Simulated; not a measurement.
Values for one crystal, relaxed and computed with PBE in a plane-wave PAW code; other levels are named.

- Volume per atom: 29.60 Å³
- Electronic character: no gap, with almost no states at the Fermi level (zero-gap or semimetallic)
- Density of states at the Fermi level: 0.00 states/eV per atom (mean over ±0.08 eV)
- Formation energy from the elements (no fitted shifts): -0.24 eV/atom

Problem. Which of these materials gives this?
A) InAs, zinc blende
B) HgS, zinc blende
C) ZrB2, P6/mmm (Zr on 1a, B on 2d)
D) ZrC, rock salt

Solution. A, InAs, zinc blende

Space group F-43m (zinc blende). The PBE relaxation kept the symmetry of its start. The measured gap is 0.44 eV (E0, Γ; static lattice; as given in arXiv:2302.06325), which this level misses. The references are the lowest solids computed at this level, not always the standard phases. Spin–orbit coupling is left out wherever it is not named.

Potentials: the later of the program's two PAW sets.
